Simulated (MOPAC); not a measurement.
Job for MOPAC: AM1 on C2H6 (SMILES CC), a point of a bond scan (R = 1.201 Å).

```
AM1 1SCF PRECISE CHARGE=0 THREADS=1
C2H6

C     -0.75865626 1     0.08123672 1    -0.01306026 1
C      0.75865626 1    -0.08123672 1     0.01306026 1
H     -1.26470684 1    -0.66919777 1    -0.80254688 1
H     -1.04441455 1     1.09685832 1    -0.29417772 1
H     -1.19697452 1    -0.12537619 1     0.96538764 1
H      1.04441455 1    -1.09685832 1     0.29417772 1
H      1.21870224 1     0.60097645 1     0.73077537 1
H      1.19697452 1     0.12537619 1    -0.96538764 1
```

The log:

```
*******************************************************************************
 **                                                                           **
 **                              MOPAC v23.2.5                                **
 **                                                                           **
 *******************************************************************************
 ** MOPAC's Digital Object Identifier: https://doi.org/10.5281/zenodo.6511958 **
 **                                                                           **
 ** Please cite the open-source release paper for use of this MOPAC version:  **
 ** J. E. Moussa and J. J. P. Stewart (2026)                                  **
 ** MOPAC: An open-source semiempirical molecular orbital program             **
 ** J. Open Source Softw., 11(119), 8025, https://doi.org/10.21105/joss.08025 **
 *******************************************************************************

                              AM1 CALCULATION RESULTS

 *******************************************************************************
 *  AM1        - The AM1 Hamiltonian to be used
 *
 *
 *
 *                 CHARGE ON SYSTEM = 0
 *
 *
 *
 *  PRECISE    - TIGHTER CRITERIA TO BE USED
 *  1SCF       - DO 1 SCF AND THEN STOP
 *  THREADS=1  - MULTI-THREADING NOT USED
 *  T=         - A TIME OF 172800.0 SECONDS REQUESTED
 *  DUMP=N     - RESTART FILE WRITTEN EVERY 7200.0 SECONDS REQUESTED
 *******************************************************************************
AM1 1SCF PRECISE CHARGE=0 THREADS=1
 C2H6

   ATOM   CHEMICAL          X               Y               Z
  NUMBER   SYMBOL      (ANGSTROMS)     (ANGSTROMS)     (ANGSTROMS)

     1       C         -0.75865626  *   0.08123672  *  -0.01306026  *
     2       C          0.75865626  *  -0.08123672  *   0.01306026  *
     3       H         -1.26470684  *  -0.66919777  *  -0.80254688  *
     4       H         -1.04441455  *   1.09685832  *  -0.29417772  *
     5       H         -1.19697452  *  -0.12537619  *   0.96538764  *
     6       H          1.04441455  *  -1.09685832  *   0.29417772  *
     7       H          1.21870224  *   0.60097645  *   0.73077537  *
     8       H          1.19697452  *   0.12537619  *  -0.96538764  *



          CARTESIAN COORDINATES

    NO.       ATOM           X           Y           Z

     1         C         -0.7587      0.0812     -0.0131
     2         C          0.7587     -0.0812      0.0131
     3         H         -1.2647     -0.6692     -0.8025
     4         H         -1.0444      1.0969     -0.2942
     5         H         -1.1970     -0.1254      0.9654
     6         H          1.0444     -1.0969      0.2942
     7         H          1.2187      0.6010      0.7308
     8         H          1.1970      0.1254     -0.9654

  H: (AM1): M.J.S. DEWAR ET AL, J. AM. CHEM. SOC. 107 3902-3909 (1985)
  C: (AM1): M.J.S. DEWAR ET AL, J. AM. CHEM. SOC. 107 3902-3909 (1985)

           Empirical Formula: C2 H6  =     8 atoms



      MOLECULAR POINT GROUP   :   C2h


      RHF CALCULATION, NO. OF DOUBLY OCCUPIED LEVELS = 7


 -------------------------------------------------------------------------------
 AM1 1SCF PRECISE CHARGE=0 THREADS=1
 C2H6



     1SCF WAS SPECIFIED, SO BFGS WAS NOT USED
     SCF FIELD WAS ACHIEVED


                              AM1 CALCULATION
                                                       MOPAC v23.2.5 Linux




          FINAL HEAT OF FORMATION =        -13.38057 KCAL/MOL =     -55.98432 KJ/MOL


          COSMO AREA              =         76.43 SQUARE ANGSTROMS
          COSMO VOLUME            =         57.86 CUBIC ANGSTROMS

          IONIZATION POTENTIAL    =         11.747145 EV
          HOMO LUMO ENERGIES (EV) =        -11.747  3.943
          NO. OF FILLED LEVELS    =          7
          MOLECULAR WEIGHT        =         30.0694         POINT GROUP:  C2h

          MOLECULAR DIMENSIONS (Angstroms)

            Atom       Atom       Distance
            H     7    H     3     3.18304
            H     8    H     5     2.90601
            H     6    H     4     2.80214


          SCF CALCULATIONS        =          1





   ATOM   CHEMICAL          X               Y               Z
  NUMBER   SYMBOL      (ANGSTROMS)     (ANGSTROMS)     (ANGSTROMS)

     1       C         -0.75865626  *   0.08123672  *  -0.01306026  *
     2       C          0.75865626  *  -0.08123672  *   0.01306026  *
     3       H         -1.26470684  *  -0.66919777  *  -0.80254688  *
     4       H         -1.04441455  *   1.09685832  *  -0.29417772  *
     5       H         -1.19697452  *  -0.12537619  *   0.96538764  *
     6       H          1.04441455  *  -1.09685832  *   0.29417772  *
     7       H          1.21870224  *   0.60097645  *   0.73077537  *
     8       H          1.19697452  *   0.12537619  *  -0.96538764  *

                             CARTESIAN COORDINATES

   1    C       -0.758656260     0.081236720    -0.013060260
   2    C        0.758656260    -0.081236720     0.013060260
   3    H       -1.264706840    -0.669197770    -0.802546880
   4    H       -1.044414550     1.096858320    -0.294177720
   5    H       -1.196974520    -0.125376190     0.965387640
   6    H        1.044414550    -1.096858320     0.294177720
   7    H        1.218702240     0.600976450     0.730775370
   8    H        1.196974520     0.125376190    -0.965387640


           Empirical Formula: C2 H6  =     8 atoms



      MOLECULAR POINT GROUP   :   C2h


                  EIGENVALUES
 -33.02303 -23.87210 -14.88011 -14.71069 -13.13908 -11.91689 -11.74715   3.94322
   4.25882   4.61572   4.82897   5.09629   5.12983   5.39518


              NET ATOMIC CHARGES AND DIPOLE CONTRIBUTIONS

  ATOM NO.   TYPE          CHARGE      No. of ELECS.   s-Pop       p-Pop
    1          C          -0.211346        4.2113     1.22964     2.98170
    2          C          -0.207017        4.2070     1.21452     2.99250
    3          H           0.069903        0.9301     0.93010
    4          H           0.070242        0.9298     0.92976
    5          H           0.070242        0.9298     0.92976
    6          H           0.069269        0.9307     0.93073
    7          H           0.069438        0.9306     0.93056
    8          H           0.069269        0.9307     0.93073
 DIPOLE           X         Y         Z       TOTAL
 POINT-CHG.    -0.013    -0.021    -0.022     0.033
 HYBRID         0.015     0.022     0.023     0.036
 SUM            0.002     0.001     0.001     0.003


          ATOMIC ORBITAL ELECTRON POPULATIONS

     Atom    s        px        py        pz
    1  C   1.22964   0.95415   1.01353   1.01403
    2  C   1.21452   0.95666   1.01767   1.01817
    3  H   0.93010
    4  H   0.92976
    5  H   0.92976
    6  H   0.93073
    7  H   0.93056
    8  H   0.93073

 **********************
 *                    *
 * JOB ENDED NORMALLY *
 *                    *
 **********************




 == MOPAC DONE ==
```

The run finished.

Cost: roughly 0.020 core-seconds.
